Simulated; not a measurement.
# BH3 (triplet): the correlation ladder, aug-cc-pVDZ, part 2 of 2

Gaussian basis; aug-cc-pVDZ, core rule «outside noble gas», up to 1 orbitals frozen. Earlier steps stand in the parts before.

## (11) CASSCF and NEVPT2, 6 electrons in 7 orbitals

Input file in.yaml:

```yaml
crystal:
  periodic: [false, false, false]
  atoms:
    - {symbol: B, position_ang: [-0.114887, 0.000009, 0.089052]}
    - {symbol: H, position_ang: [0.311423, 0.539087, -0.991887]}
    - {symbol: H, position_ang: [0.609492, -0.000048, 1.028622]}
    - {symbol: H, position_ang: [0.311340, -0.539134, -0.991888]}
basis:
  gaussian: {orbitals: aug-cc-pVDZ}
magnetization: {spin_polarized: false, initial_magnetization: 2}
correlation: {method: sc_nevpt2, electrons: outside_noble_gas, active_space: {window: {electrons: 6, orbitals: 7}, shells: [{species: B, l: s, shell: 2}, {species: B, l: p, shell: 2}, {species: H, l: s, shell: 1}]}}
```

On the command line:

```bash
$ dft run in.yaml --threads 1 --pin off --events-out ev --progress --plain --max-ram 3328MiB --backend cpu
```

The log of the run:

```text
Functional definition: HF
  name "HF"
  cite "Fock, Z. Phys. 61, 126 (1930) doi:10.1007/BF01340294"
  parent pbe
  exchange = exact_x
  correlation = 0
819 factors; integrals over basis functions are off by at most 1.6e-7 eV
mean field evaluation 1: about -713.6342 eV, gradient 1.0e1 eV
mean field evaluation 2: about -713.6342 eV, gradient 1.0e1 eV
mean field evaluation 4: about -714.5492 eV, gradient 6.8e-1 eV
mean field evaluation 8: about -714.5555 eV, gradient 1.3e-3 eV
mean field -714.55553101 eV, -26.2594314215 hartree, gradient 2.5e-6 eV, S^2 2.000000; 0 other end points of the search recorded, 0 dependent functions left out
reference -714.55553101 eV, -26.2594314215 hartree; 5, 3 occupied and 45, 47 virtual orbitals, 819 factors
state -715.71931259 eV, -26.3021996059 hartree
state -715.71931259 eV, -26.3021996059 hartree; corrected -717.17386029 eV, -26.3556532478 hartree
Total energy: -717.17386029 eV, -26.3556532478 hartree
Checks for a lower state left out: starts, orbital_swaps
```

Wall time 1 s (1 thread of AMD EPYC 7R13, shared host); peak memory 0.26 GiB.

From the report: 600 determinants; active occupations 1.98, 1.97, 1.00, 1.00, 0.02, 0.02, 0.01.

## (12) Full CI

Changes to in.yaml since step 11:

```diff
@@ -10,2 +10,2 @@
 magnetization: {spin_polarized: false, initial_magnetization: 2}
-correlation: {method: sc_nevpt2, electrons: outside_noble_gas, active_space: {window: {electrons: 6, orbitals: 7}, shells: [{species: B, l: s, shell: 2}, {species: B, l: p, shell: 2}, {species: H, l: s, shell: 1}]}}
+correlation: {method: fci, electrons: outside_noble_gas}
```

On the command line:

```bash
$ dft run in.yaml --threads 2 --pin off --events-out ev --progress --plain --max-ram 49920MiB --backend cuda --devices 0, --max-vram 37GiB
```

The log of the run:

```text
Functional definition: HF
  name "HF"
  cite "Fock, Z. Phys. 61, 126 (1930) doi:10.1007/BF01340294"
  parent pbe
  exchange = exact_x
  correlation = 0
819 factors; integrals over basis functions are off by at most 1.6e-7 eV
mean field evaluation 1: about -713.6342 eV, gradient 1.0e1 eV
mean field evaluation 2: about -713.6342 eV, gradient 1.0e1 eV
mean field evaluation 4: about -714.5492 eV, gradient 6.8e-1 eV
mean field evaluation 8: about -714.5555 eV, gradient 1.3e-3 eV
mean field -714.55553101 eV, -26.2594314215 hartree, gradient 2.5e-6 eV, S^2 2.000000; 0 other end points of the search recorded, 0 dependent functions left out
mean field evaluation 16: about -714.6309 eV, gradient 3.7e-1 eV
1 core orbitals not correlated: weight in the atoms' cores, before any rotation towards them, 1.000 or more for the frozen orbitals, at most 0.000 for the correlated occupied ones
reference -714.55553101 eV, -26.2594314215 hartree; 4, 2 occupied and 45, 47 virtual orbitals, 819 factors
state -717.71350944 eV, -26.3754849883 hartree
Total energy: -717.71350944 eV, -26.3754849883 hartree
```

It took 27 s on 1 × H100 (card shared with other runs) with 2 threads of AMD EPYC 7R13, shared host; peak host memory 0.87 GiB.

From the report: 169,720,536 determinants, symmetry A''.

## (13) How many determinants matter

Natural occupations of the FCI state about the gap (report; correlated orbitals 1 to 10): 1.958, 1.949, 0.988, 0.987, 0.022, 0.021, 0.018, 0.009, 0.007, 0.007. The count of effectively unpaired electrons, Σ n²(2 − n)², is 2.02; a single determinant of this spin has 2.

## (14) Misses and costs

The yardstick is full CI for this spin, exact in this basis with these frozen cores. Rows without a time come out of other runs: HF, MP2 and CCSD of CCSD(T), CCSDT of CCSDT(Q), CASSCF and MRCISD of the multireference runs. The times of RCCSD(T), UCCSD(T) include forces.

Differences are taken before rounding.

```
          method  energy from the lowest RHF (meV)  from FCI (meV)        time
             RHF                               0.0         +3158.0            
             UHF                             -78.7         +3079.3            
            RMP2                           -2481.6          +676.4            
            UMP2                           -2476.6          +681.4            
            CISD                           -3004.3          +153.7       1.5 s
           RCCSD                           -3073.8           +84.1            
           UCCSD                           -3075.7           +82.3            
        RCCSD(T)                           -3140.5           +17.5       2.3 s
        UCCSD(T)                           -3140.8           +17.2       2.3 s
         BCCD(T)                           -3140.4           +17.6       1.2 s
          RCCSDT                           -3156.3            +1.7            
          UCCSDT                           -3156.7            +1.3            
       RCCSDT(Q)                           -3157.7            +0.2        16 s
       UCCSDT(Q)                           -3158.1            -0.1        14 s
         RCCSDTQ                           -3158.0             0.0  12 s (GPU)
  CASSCF valence                           -1163.8         +1994.2            
  NEVPT2 valence                           -2618.3          +539.6         1 s
  MRCISD valence                           -3081.8           +76.1            
MRCISD+Q valence                           -3153.1            +4.9       1.7 s
             FCI                           -3158.0               0  27 s (GPU)
```

Some runs used a GPU and others CPU threads alone; cost is compared among the CPU runs only.

Among the levels timed on like hardware, those that no quicker one beats, quickest first: NEVPT2 valence (1 s, +539.6 meV); BCCD(T) (1.2 s, +17.6 meV); MRCISD+Q valence (1.7 s, +4.9 meV); UCCSDT(Q) (14 s, -0.1 meV).

With the free atoms at the same levels and basis (separate runs), the atomisation energy is 7.782 eV at FCI, 7.776 eV at RCCSD(T), 7.776 eV at UCCSD(T), 6.383 eV at RHF.

## (15) Summary of results

What follows sums up all 2 parts.

```
                         quantity                                                                                         value
         FCI below the RHF energy                                                                                    -3.1580 eV
                    RMP2 from FCI                                                                                    +676.4 meV
                    UMP2 from FCI                                                                                    +681.4 meV
                   RCCSD from FCI                                                                                     +84.1 meV
                RCCSD(T) from FCI                                                                                     +17.5 meV
                UCCSD(T) from FCI                                                                                     +17.2 meV
               RCCSDT(Q) from FCI                                                                                      +0.2 meV
               UCCSDT(Q) from FCI                                                                                      -0.1 meV
          NEVPT2 valence from FCI                                                                                    +539.6 meV
        MRCISD+Q valence from FCI                                                                                      +4.9 meV
levels within 1 kcal/mol (43 meV)  RCCSD(T), UCCSD(T), BCCD(T), RCCSDT, UCCSDT, RCCSDT(Q), UCCSDT(Q), RCCSDTQ, MRCISD+Q valence
                    T1 diagnostic                                                                                         0.017
   effectively unpaired electrons                                                                                          2.02
```

**Reading.** RCCSD(T) misses by +17.5 meV, 0.6 % of the correlation energy. One determinant dominates. Of the multireference levels listed MRCISD+Q valence comes nearest in total energy (+4.9 meV), which doesn't show that its space is the better one. These misses are within one basis, not against nature; the frozen cores of restricted and unrestricted runs differ, which can shift their rows.

For cost: UCCSDT(Q) gets within 0.1 meV in 14 s; the quickest level in the cost chart, NEVPT2 valence, takes 1 s and misses by 539.6 meV.
